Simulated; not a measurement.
# SiH₂F₂: a spread of methods and bases, part 2 of 2

Gaussian basis; the settings change from run to run. Earlier steps stand in the parts before.

## Step 7: SVWN5/def2-SVPD

Set apart from the defaults: charge -1, multiplicity 2.

Contents of in.yaml:

```yaml
crystal:
  periodic: [false, false, false]
  atoms:
    - {symbol: F, position_ang: [-1.069589, 0.523735, 0.971905]}
    - {symbol: Si, position_ang: [0.004779, -0.015268, -0.062200]}
    - {symbol: F, position_ang: [1.257379, -0.535404, 0.759150]}
    - {symbol: H, position_ang: [-0.580194, -1.153333, -0.794711]}
    - {symbol: H, position_ang: [0.437426, 1.106671, -0.915443]}
basis:
  gaussian: {orbitals: def2-SVPD}
total_charge: -1
magnetization: {spin_polarized: true, initial_magnetization: 1}
hamiltonian: {xc: {name: SVWN5}}
output: {forces: true}
```

On the command line:

```
$ dft run in.yaml --threads 4 --pin off --events-out ev --progress --plain --max-ram 10444MiB
```

Log:

```text
Functional definition: SVWN5
  name "SVWN5"
  cite "Dirac, Proc. Camb. Phil. Soc. 26, 376 (1930) doi:10.1017/S0305004100016108"
  cite "Slater, Phys. Rev. 81, 385 (1951) doi:10.1103/PhysRev.81.385"
  cite "Vosko, Wilk & Nusair, Can. J. Phys. 58, 1200 (1980) doi:10.1139/p80-159"
  exchange = slater_x
  correlation = vwn5_c
726 factors; their error is unknown
mean field evaluation 1: about -13269.4638 eV, gradient 2.7e1 eV
mean field evaluation 2: about -13262.9175 eV, gradient 5.2e1 eV
mean field evaluation 4: about -13272.7418 eV, gradient 1.0e0 eV
mean field evaluation 8: about -13272.7256 eV, gradient 3.3e-2 eV
mean field evaluation 16: about -13272.7256 eV, gradient 1.3e-5 eV
mean field evaluation 32: about -13272.0364 eV, gradient 3.1e0 eV
mean field -13272.72561061 eV, -487.7636696135 hartree, gradient 4.0e-6 eV, S^2 0.750405; 7 other end points of the search recorded, 0 dependent functions left out
the calculation of the forces begins
reference -13272.72563926 eV, -487.7636706664 hartree; 18, 17 occupied and 68, 69 virtual orbitals, 726 factors
Total energy: -13272.72563926 eV, -487.7636706664 hartree
Atom 0 at    -1.069589     0.523735     0.971905 Å, force    -1.565897     0.760922     1.045268 eV/Å
Atom 1 at     0.004779    -0.015268    -0.062200 Å, force    -0.142140    -0.015047    -1.479723 eV/Å
Atom 2 at     1.257379    -0.535404     0.759150 Å, force     1.737696    -0.742735     0.743219 eV/Å
Atom 3 at    -0.580194    -1.153333    -0.794711 Å, force    -0.170364    -0.346991    -0.135929 eV/Å
Atom 4 at     0.437426     1.106671    -0.915443 Å, force     0.140705     0.343852    -0.172835 eV/Å
Dipole moment:    -0.031492    -0.003334    -0.327846 e Å
```

Run time: 1.4 s. Hardware: 4 threads of Arm Neoverse V2, shared host.

Largest force 2.031 eV/Å, ⟨S²⟩ 0.750.

## Step 8: PBE0/STO-3G

This run has charge -1, multiplicity 2, finite nuclei, D4 dispersion, high accuracy.

Edit in.yaml of step 7 so:

```diff
@@ -9,6 +9,7 @@
 basis:
-  gaussian: {orbitals: def2-SVPD}
+  gaussian: {orbitals: STO-3G, nuclear_model: gaussian}
 total_charge: -1
 magnetization: {spin_polarized: true, initial_magnetization: 1}
-hamiltonian: {xc: {name: SVWN5}}
+hamiltonian: {xc: {name: PBE0}, dispersion: d4}
+accuracy: high
 output: {forces: true}
```

Same command.

Log:

```text
Functional definition: PBE0
  name "PBE0"
  cite "Adamo & Barone, J. Chem. Phys. 110, 6158 (1999) doi:10.1063/1.478522"
  cite "Perdew, Burke & Ernzerhof, Phys. Rev. Lett. 77, 3865 (1996) doi:10.1103/PhysRevLett.77.3865"
  parent pbe
  parameter a = 0.25
  parameter kappa = 0.804
  parameter beta = 0.06672455060314922
  exchange = (1 - a)*pbe_x(kappa = kappa, mu = beta*pi^2/3) + a*exact_x
  correlation = pbe_c(beta = beta)
387 factors; integrals over basis functions are off by at most 3.8e-8 eV
mean field evaluation 1: about -13153.3022 eV, gradient 1.2e1 eV
mean field evaluation 2: about -13153.9247 eV, gradient 1.0e1 eV
mean field evaluation 4: about -13155.0308 eV, gradient 5.2e-1 eV
mean field evaluation 8: about -13155.0734 eV, gradient 1.8e-2 eV
mean field evaluation 16: about -13155.0734 eV, gradient 6.8e-8 eV
mean field -13155.07336883 eV, -483.4400294755 hartree, gradient 2.8e-8 eV, S^2 0.754218; 0 other end points of the search recorded, 0 dependent functions left out
the calculation of the forces begins
reference -13155.07336996 eV, -483.4400295172 hartree; 18, 17 occupied and 3, 4 virtual orbitals, 387 factors
Total energy: -13155.13861220 eV, -483.4424271251 hartree
Atom 0 at    -1.069589     0.523735     0.971905 Å, force    -5.037854     2.526739     4.835629 eV/Å
Atom 1 at     0.004779    -0.015268    -0.062200 Å, force    -0.149155    -0.015789    -1.552748 eV/Å
Atom 2 at     1.257379    -0.535404     0.759150 Å, force     5.871051    -2.438538     3.838226 eV/Å
Atom 3 at    -0.580194    -1.153333    -0.794711 Å, force    -2.400968    -4.608860    -3.316276 eV/Å
Atom 4 at     0.437426     1.106671    -0.915443 Å, force     1.716924     4.536447    -3.804831 eV/Å
Dipole moment:     0.037632     0.003984     0.391765 e Å
```

Run time: 0.65 s. Hardware: 4 threads of Arm Neoverse V2, shared host.

Largest force 7.426 eV/Å, ⟨S²⟩ 0.754.

## Step 9: B2GP-PLYP/def2-SVP

This run has relativity set to scalar, the search for lower states set to full.

Edit in.yaml of step 8 so:

```diff
@@ -9,7 +9,5 @@
 basis:
-  gaussian: {orbitals: STO-3G, nuclear_model: gaussian}
-total_charge: -1
-magnetization: {spin_polarized: true, initial_magnetization: 1}
-hamiltonian: {xc: {name: PBE0}, dispersion: d4}
-accuracy: high
+  gaussian: {orbitals: def2-SVP}
+hamiltonian: {xc: {name: B2GP-PLYP}, pseudopotentials: {relativity: scalar}}
+scf: {lower_state_search: full}
 output: {forces: true}
```

Same command.

Log:

```text
Functional definition: B2GP-PLYP
  name "B2GP-PLYP"
  cite "Karton, Tarnopolsky, Lamère, Schatz & Martin, J. Phys. Chem. A 112, 12868 (2008) doi:10.1021/jp801805p"
  cite "Becke, Phys. Rev. A 38, 3098 (1988) doi:10.1103/PhysRevA.38.3098"
  cite "Lee, Yang & Parr, Phys. Rev. B 37, 785 (1988) doi:10.1103/PhysRevB.37.785"
  parameter a = 0.65
  parameter c = 0.36
  exchange = (1 - a)*b88_x + a*exact_x
  correlation = (1 - c)*lyp_c + c*(mp2_os + mp2_ss)
524 factors; integrals over basis functions are off by at most 1.1e-3 eV
mean field evaluation 1: about -13342.4438 eV, gradient 3.4e1 eV
mean field evaluation 2: about -13342.4932 eV, gradient 3.4e1 eV
mean field evaluation 4: about -13344.3449 eV, gradient 9.8e-1 eV
mean field evaluation 8: about -13344.3533 eV, gradient 2.4e-2 eV
mean field evaluation 16: about -13344.3533 eV, gradient 6.8e-6 eV
mean field -13344.35333911 eV, -490.3959400848 hartree, gradient 1.6e-6 eV, S^2 0.000000; 0 other end points of the search recorded, 0 dependent functions left out
7 core orbitals not correlated: weight in the atoms' cores, before any rotation towards them, 1.000 or more for the frozen orbitals, at most 0.000 for the correlated occupied ones
reference -13344.35342325 eV, -490.3959431768 hartree; 10, 10 occupied and 39, 39 virtual orbitals, 524 factors
second order -14.53184347 eV of doubles, -0.00000000 eV of singles
the calculation of the forces begins
Total energy: -13349.58488690 eV, -490.5881959198 hartree
Relativity: scalar
Atom 0 at    -1.069589     0.523735     0.971905 Å, force    -0.672334     0.336622     0.634358 eV/Å
Atom 1 at     0.004779    -0.015268    -0.062200 Å, force    -0.113738    -0.012040    -1.184049 eV/Å
Atom 2 at     1.257379    -0.535404     0.759150 Å, force     0.781437    -0.325073     0.501439 eV/Å
Atom 3 at    -0.580194    -1.153333    -0.794711 Å, force     0.047365     0.100289     0.018782 eV/Å
Atom 4 at     0.437426     1.106671    -0.915443 Å, force    -0.042730    -0.099799     0.029471 eV/Å
Dipole moment:    -0.029575    -0.003131    -0.307885 e Å
```

Run time: 0.8 s. Hardware: 4 threads of Arm Neoverse V2, shared host.

Largest force 1.190 eV/Å, dipole 1.49 D.

## Step 10: CCSD(T)/cc-pVTZ

Options: atoms shaken by 0.15 Å, correlated electrons set to outside_noble_gas, the search for lower states set to full.

Contents of in.yaml:

```yaml
crystal:
  periodic: [false, false, false]
  atoms:
    - {symbol: F, position_ang: [-1.209063, 0.533237, 0.724447]}
    - {symbol: Si, position_ang: [0.000181, -0.080591, -0.309576]}
    - {symbol: F, position_ang: [1.257061, -0.237626, 1.107016]}
    - {symbol: H, position_ang: [-0.524532, -1.208033, -0.897268]}
    - {symbol: H, position_ang: [0.795240, 1.250408, -0.812604]}
basis:
  gaussian: {orbitals: cc-pVTZ}
hamiltonian: {xc: {name: HF}}
correlation: {method: ccsd_t, electrons: outside_noble_gas}
scf: {lower_state_search: full}
```

Launched as before.

Log:

```text
Functional definition: HF
  name "HF"
  cite "Fock, Z. Phys. 61, 126 (1930) doi:10.1007/BF01340294"
  parent pbe
  exchange = exact_x
  correlation = 0
731 factors; integrals over basis functions are off by at most 7.1e-4 eV
mean field evaluation 1: about -13305.8867 eV, gradient 4.1e1 eV
mean field evaluation 2: about -13305.9850 eV, gradient 4.2e1 eV
mean field evaluation 4: about -13309.3279 eV, gradient 2.2e0 eV
mean field evaluation 8: about -13309.3664 eV, gradient 2.9e-1 eV
mean field evaluation 16: about -13305.8866 eV, gradient 4.1e1 eV
mean field -13309.36672966 eV, -489.1102059022 hartree, gradient 2.3e-6 eV, S^2 0.000000; 0 other end points of the search recorded, 0 dependent functions left out
7 core orbitals not correlated: weight in the atoms' cores, before any rotation towards them, 1.000 or more for the frozen orbitals, at most 0.000 for the correlated occupied ones
reference -13309.36672966 eV, -489.1102059022 hartree; 10, 10 occupied and 105, 105 virtual orbitals, 731 factors
second order -17.43077836 eV of doubles, -0.00000000 eV of singles
cycle   1  -17.20732699 eV  change    2.2e-1 eV  update   1.0e-1
cycle   2  -17.62220372 eV  change   -4.1e-1 eV  update   3.3e-2
cycle   3  -17.74591612 eV  change   -1.2e-1 eV  update   1.7e-2
cycle   4  -17.72803981 eV  change    1.8e-2 eV  update   4.0e-3
cycle   5  -17.72444052 eV  change    3.6e-3 eV  update   2.0e-3
cycle   6  -17.72633206 eV  change   -1.9e-3 eV  update   7.0e-4
cycle   7  -17.72626748 eV  change    6.5e-5 eV  update   2.8e-4
cycle   8  -17.72607900 eV  change    1.9e-4 eV  update   1.0e-4
cycle   9  -17.72610586 eV  change   -2.7e-5 eV  update   4.1e-5
cycle  10  -17.72613754 eV  change   -3.2e-5 eV  update   1.6e-5
cycle  11  -17.72611493 eV  change    2.3e-5 eV  update   6.0e-6
perturbative correction -0.53915578 eV, -0.0198136093 hartree
Total energy: -13327.63200037 eV, -489.7814422200 hartree
```

Run time: 3.3 s. Hardware: 4 threads of Arm Neoverse V2, shared host; peak memory 0.55 GiB.

T1 0.015.

## Step 11: All runs side by side

```
             level  charge  multiplicity              geometry  functions  energy (eV)    time
    B97/def2-TZVPP      -1             2  shaken, point charge        132   -13346.606    21 s
  HSE06/def2-mTZVP       0             1               relaxed         66   -13340.538  0.75 s
    RPBE/def2-TZVP       0             1               relaxed        111   -13348.392   0.4 s
  HSE06/cc-pVTZ-DK       1             2               relaxed        122   -13349.419   1.2 s
     revPBE0/6-31G       0             1               relaxed         35   -13339.037   0.4 s
   SVWN5/def2-SVPD      -1             2               relaxed         86   -13272.726   1.4 s
       PBE0/STO-3G      -1             2               relaxed         21   -13155.139  0.65 s
B2GP-PLYP/def2-SVP       0             1               relaxed         56   -13349.585   0.8 s
   CCSD(T)/cc-pVTZ       0             1                shaken        122   -13327.632   3.3 s
```

## Step 12: Outcome

The summary covers parts 1 to 2.

| quantity | value |
| --- | --- |
| runs | 9 |
| quickest | RPBE/def2-TZVP, 0.4 s |
| slowest | B97/def2-TZVPP, 21 s |
| spread of total energies, same state and geometry | 10.5 eV |
| dipole, same state and geometry | 1.49 to 2.33 D |

**Reading.** B97/def2-TZVPP took 51 times as long as RPBE/def2-TZVP. The jobs differ in tasks and options as well as level. The totals spread over 11 eV; they can't be compared across methods or bases. Some of these runs are scalar-relativistic and others not, which shifts the totals of all-electron atoms past neon by eV; core potentials, where a basis has them, take the core out of the total altogether. At the PBE0-D4/def2-TZVP geometry and in the same state, runs without warnings or point charges leave forces up to 4.09 eV/Å (revPBE0/6-31G). At that geometry and state the dipole changes by 57 % between the lowest and highest value.
